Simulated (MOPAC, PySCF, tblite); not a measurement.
**Band gap of rock-salt NaF: levels of theory against measurement**

Reference value: 11.7 eV (measured, temperature not stated, no zero-point or thermal correction, our sources range from 11.50 to 11.70; as tabulated in Koller et al. (2013), arXiv:1304.4470).

What do AM1 semi-empirical Hartree-Fock (MOPAC), GFN2-xTB, MNDO semi-empirical Hartree-Fock (MOPAC), PBE, Hartree–Fock, G0W0@Hartree–Fock give, and how far is each from the reference?


```tsv
level (code)	value (eV)	cell (Å³/atom)	difference (eV)
AM1 semi-empirical Hartree-Fock (MOPAC)	14.01	12.43	+2.31
GFN2-xTB (tblite)	0.10	34.21	-11.60
MNDO semi-empirical Hartree-Fock (MOPAC)	11.94	12.43	+0.24
PBE (PySCF)	6.36 ± 0.03	12.43	-5.34
Hartree–Fock (PySCF)	18.45 ± 0.07	12.43	+6.75
G0W0@Hartree–Fock (PySCF)	13.98 ± 0.09	12.43	+2.28
```

Leaving aside AM1 semi-empirical Hartree-Fock (MOPAC) (doubt noted below), GFN2-xTB (doubt noted below), MNDO semi-empirical Hartree-Fock (MOPAC) (doubt noted below): Of the ranked levels G0W0@Hartree–Fock (+2.28 eV) comes nearest. Once the reference is moved by up to 0.82 eV (a margin picked here for doubts on the reference and the settings, and for temperature and zero-point motion) and values within 0.03 eV count as equal, the farthest can be Hartree–Fock (+6.75 eV) or PBE (-5.34 eV).

Density-functional gaps are differences of (generalised) Kohn–Sham levels of a static lattice; semilocal ones lie below quasiparticle gaps as a rule. Measured gaps hold zero-point and thermal shifts unless a correction is named.  A ± on a computed value is a rough bar: the spread of its extrapolation, a floor set from checks against published values, or a statistical error. AM1 semi-empirical Hartree-Fock (MOPAC), GFN2-xTB, MNDO semi-empirical Hartree-Fock (MOPAC): the gap is read on the k mesh or supercell of the run alone and can be too large. AM1 semi-empirical Hartree-Fock (MOPAC), GFN2-xTB, MNDO semi-empirical Hartree-Fock (MOPAC): the method was fitted mainly to molecules. AM1 semi-empirical Hartree-Fock (MOPAC), MNDO semi-empirical Hartree-Fock (MOPAC): gaps of these semi-empirical methods are Hartree–Fock-like level differences, and their formation enthalpies are fitted 298 K values. GFN2-xTB: the cell moved over 20 % in volume from its start. Values are at the measured cell; GFN2-xTB at the level's own relaxed cell.

Differences are worked out from the printed values.
